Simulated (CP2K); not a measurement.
# PBE/TZV2P-MOLOPT-PBE-GTH (core potential) run of OF2 (SMILES FOF)

What is the vertical ionisation energy of OF2 at PBE/TZV2P-MOLOPT-PBE-GTH (core potential)? 

The results are computed with CP2K 2026.2.

2 further runs of the same task are left out: 2 set aside as unsound or not needed.

**What was measured.**

From NIST CCCBDB, for the gas: dipole moment 0.3 D.

The results are compared with them further down.

### Step 1. The structure to begin with

OF2 has 3 atoms, charge 0, and is taken as a singlet. SMILES: `FOF`. The shape is that of a PBE0-D4/def2-TZVP optimisation.

Bond lengths: F1–O2 1.381 Å, O2–F3 1.381 Å. Angles: F1–O2–F3 103.9°.

### Step 2. The energy at PBE/TZV2P-MOLOPT-PBE-GTH (core potential)

Contents of molecule.xyz:

```xyz
3

F      0.953290    -0.339960     0.488270
O      0.000520     0.563910     0.062040
F     -0.953810    -0.223960    -0.550310
```

Contents of qs.inp:

```
&GLOBAL
    PROJECT_NAME qs
    RUN_TYPE ENERGY
    PRINT_LEVEL MEDIUM
&END GLOBAL

&FORCE_EVAL
    METHOD Quickstep
    &DFT
        BASIS_SET_FILE_NAME BASIS_MOLOPT_UZH
        POTENTIAL_FILE_NAME POTENTIAL_UZH
        CHARGE 0
        MULTIPLICITY 1
        &QS
            METHOD GPW
            EPS_DEFAULT 1.0E-10
        &END QS
        &MGRID
            CUTOFF 400
            REL_CUTOFF 50
            NGRIDS 4
        &END MGRID
        &POISSON
            PERIODIC NONE
            POISSON_SOLVER MULTIPOLE
        &END POISSON
        &SCF
            SCF_GUESS ATOMIC
            EPS_SCF 1.0E-06
            MAX_SCF 40
            &OT ON
                MINIMIZER DIIS
                PRECONDITIONER FULL_ALL
            &END OT
            &OUTER_SCF
                EPS_SCF 1.0E-06
                MAX_SCF 5
            &END OUTER_SCF
        &END SCF
        &XC
            &XC_FUNCTIONAL PBE
            &END XC_FUNCTIONAL
        &END XC
        &PRINT
            &MOMENTS
                PERIODIC F
                REFERENCE COM
                MAX_MOMENT 1
            &END MOMENTS
            &MO_CUBES
                NLUMO 3
                NHOMO -1
                WRITE_CUBE F
            &END MO_CUBES
            &HIRSHFELD OFF
            &END HIRSHFELD
        &END PRINT
    &END DFT
    &SUBSYS
        &CELL
            ABC [angstrom] 8.9 7.9 8
            PERIODIC NONE
        &END CELL
        &TOPOLOGY
            COORD_FILE_NAME molecule.xyz
            COORD_FILE_FORMAT XYZ
            &CENTER_COORDINATES
            &END CENTER_COORDINATES
        &END TOPOLOGY
        &KIND F
            BASIS_SET TZV2P-MOLOPT-PBE-GTH-q7
            POTENTIAL GTH-PBE-q7
        &END KIND
        &KIND O
            BASIS_SET TZV2P-MOLOPT-PBE-GTH-q6
            POTENTIAL GTH-PBE-q6
        &END KIND
    &END SUBSYS
&END FORCE_EVAL
```

Started as:

```
$ OMP_NUM_THREADS=1 cp2k.psmp -i qs.inp > qs.out 2>&1
```

What it wrote:

```text
CP2K| version string:                                       CP2K version 2026.2
[...]
 GLOBAL| Method name                                                        CP2K
[...]
 GLOBAL| Run type                                                         ENERGY
[...]
 DFT| Spin restricted Kohn-Sham (RKS) calculation                            RKS
 DFT| Multiplicity                                                             1
[...]
 DFT| Charge                                                                   0
[...]
 FUNCTIONAL| PBE:
 QS| Method:                                                                 GPW
[...]
 QS| Density cutoff [a.u.]:                                                200.0
[...]
 QS| Relative density cutoff [a.u.]:                                        25.0
[...]
                             - Atoms:                                          3
[...]
                             - Spherical basis functions:                     87
[...]
 Number of electrons:                                                         20
[...]
     1 OT DIIS     0.15E+00    0.6     0.14324209       -63.0369671374 -6.30E+01
[...]
    37 OT DIIS     0.15E+00    0.6     0.00000067       -64.2835054744 -5.49E-11
  *** SCF run converged in    37 steps ***
[...]
  Overlap energy of the core charge distribution:               0.00000000000003
  Self energy of the core charge distribution:               -170.24822592708904
  Core Hamiltonian energy:                                     47.55747981872911
  Hartree energy:                                              71.02365848115618
  Exchange-correlation energy:                                -12.61641784723958
  Total energy:                                               -64.28350547444330
[...]
                     Mulliken Population Analysis
 #  Atom  Element  Kind  Atomic population                           Net charge
       1     F        1          7.093052                             -0.093052
       2     O        2          5.814352                              0.185648
       3     F        1          7.092596                             -0.092596
 # Total charge                             20.000000                  0.000000
[...]
  Dipole moment [Debye]
    X=  0.2583356E-03 Y=  0.2278131E+00 Z=  0.2513193E-01  Total=      0.2291953
[...]
 WARNING : did not converge in ot_eigensolver
 number of iterations          299  exceeded maximum
 current gradient / target gradient   1.6300979951601737E-003  /    1.0000000000000001E-005
[...]
 HOMO - LUMO gap [eV] :    3.828130
 ENERGY| Total FORCE_EVAL ( QS ) energy [hartree]            -64.283505474443302
[...]
```

Wall time 25 s (1 thread of Arm Neoverse V1, shared host); peak memory 0.5 GiB.

### Step 3. The doublet cation

Contents of qs.inp:

```
&GLOBAL
  PROJECT_NAME qs
  RUN_TYPE ENERGY
  PRINT_LEVEL MEDIUM
&END

&FORCE_EVAL
  METHOD QS
  &DFT
    BASIS_SET_FILE_NAME BASIS_MOLOPT_UZH
    POTENTIAL_FILE_NAME POTENTIAL_UZH
    CHARGE 1
    MULTIPLICITY 2
    UKS T
    &QS
      METHOD GPW
      EPS_DEFAULT 1.0E-10
    &END
    # plane-wave cutoff in Ry
    &MGRID
      CUTOFF 400
      REL_CUTOFF 50
      NGRIDS 4
    &END
    # cluster boundary conditions
    &POISSON
      PERIODIC NONE
      POISSON_SOLVER MULTIPOLE
    &END
    &SCF
      SCF_GUESS ATOMIC
      EPS_SCF 1.0E-06
      MAX_SCF 50
      &OT
        MINIMIZER DIIS
        PRECONDITIONER FULL_ALL
      &END
      &OUTER_SCF
        EPS_SCF 1.0E-06
        MAX_SCF 5
      &END
    &END
    # exchange and correlation
    &XC
      &XC_FUNCTIONAL PBE
      &END
    &END
    # extra output
    &PRINT
      &MOMENTS
        PERIODIC F
        REFERENCE COM
        MAX_MOMENT 1
      &END
      &MO_CUBES
        NLUMO 3
        NHOMO -1
        WRITE_CUBE F
      &END
      &HIRSHFELD OFF
      &END
    &END
  &END
  # atoms, cell and kinds
  &SUBSYS
    &CELL
      ABC 8.9 7.9 8
      PERIODIC NONE
    &END
    &COORD
      F      0.953290    -0.339960     0.488270
      O      0.000520     0.563910     0.062040
      F     -0.953810    -0.223960    -0.550310
    &END
    &TOPOLOGY
      &CENTER_COORDINATES
      &END
    &END
    &KIND F
      BASIS_SET TZV2P-MOLOPT-PBE-GTH-q7
      POTENTIAL GTH-PBE-q7
    &END
    &KIND O
      BASIS_SET TZV2P-MOLOPT-PBE-GTH-q6
      POTENTIAL GTH-PBE-q6
    &END
  &END
&END
```

Started as:

```
$ OMP_NUM_THREADS=1 cp2k.psmp -i qs.inp > qs.out 2>&1
```

What it wrote:

```text
CP2K| version string:                                       CP2K version 2026.2
[...]
 GLOBAL| Method name                                                        CP2K
[...]
 GLOBAL| Run type                                                         ENERGY
[...]
 DFT| Spin unrestricted (spin-polarized) Kohn-Sham calculation               UKS
 DFT| Multiplicity                                                             2
[...]
 DFT| Charge                                                                   1
[...]
 FUNCTIONAL| PBE:
 QS| Method:                                                                 GPW
[...]
 QS| Density cutoff [a.u.]:                                                200.0
[...]
 QS| Relative density cutoff [a.u.]:                                        25.0
[...]
                             - Atoms:                                          3
[...]
                             - Spherical basis functions:                     87
[...]
 Number of electrons:                                                         10
[...]
     1 OT DIIS     0.15E+00    1.0     0.07173996       -62.4508451422 -6.25E+01
[...]
    36 OT DIIS     0.15E+00    1.1     0.00000081       -63.8246939696 -6.53E-10
  *** SCF run converged in    36 steps ***
[...]
  Overlap energy of the core charge distribution:               0.00000000000003
  Self energy of the core charge distribution:               -170.24822592708904
  Core Hamiltonian energy:                                     46.56411562855548
  Hartree energy:                                              71.98320947030042
  Exchange-correlation energy:                                -12.12379314137098
  Total energy:                                               -63.82469396960408
[...]
                     Mulliken Population Analysis
 #  Atom  Element  Kind  Atomic population (alpha,beta) Net charge  Spin moment
       1     F        1         3.515796     3.304508     0.179697     0.211288
       2     O        2         2.968608     2.391191     0.640201     0.577417
       3     F        1         3.515596     3.304302     0.180102     0.211295
 # Total charge and spin       10.000000     9.000000     1.000000     1.000000
[...]
  Dipole moment [Debye]
    X=  0.4152227E-03 Y=  0.6344025E+00 Z=  0.6971445E-01  Total=      0.6382216
[...]
 WARNING : did not converge in ot_eigensolver
 number of iterations          299  exceeded maximum
 current gradient / target gradient   1.5364232042800845E-003  /    1.0000000000000001E-005
[...]
 WARNING : did not converge in ot_eigensolver
 number of iterations          299  exceeded maximum
 current gradient / target gradient   4.2711858242004821E-004  /    1.0000000000000001E-005
[...]
 HOMO - LUMO gap [eV] :    2.984185
 ENERGY| Total FORCE_EVAL ( QS ) energy [hartree]            -63.824693969604084
[...]
```

Wall time 43 s (1 thread of Arm Neoverse V1, shared host); peak memory 0.61 GiB.

### Step 4. Results

At PBE/TZV2P-MOLOPT-PBE-GTH (core potential):

```
                                          quantity         value
                         singlet OF2: total energy  -64.28351 Eh
                        singlet OF2: dipole moment        0.23 D
                          singlet OF2: HOMO energy      -7.48 eV
                          singlet OF2: LUMO energy      -3.65 eV
                        singlet OF2: HOMO–LUMO gap       3.83 eV
                      doublet cation: total energy  -63.82469 Eh
doublet cation: HOMO energy (highest over α and β)     -19.38 eV
 doublet cation: LUMO energy (lowest over α and β)     -17.49 eV
                              doublet cation: ⟨S²⟩         0.752
vertical ionisation energy (to the doublet cation)     12.485 eV
```

In words: The vertical ionisation energy comes to 12.48 eV (288 kcal/mol). The negative HOMO energy of the first species, 7.48 eV, lies 5.00 eV below that difference. At PBE/TZV2P-MOLOPT-PBE-GTH: Experiment gives 0.30 D for the dipole moment (NIST CCCBDB), so the computed value is 0.07 D (24 %) too low.
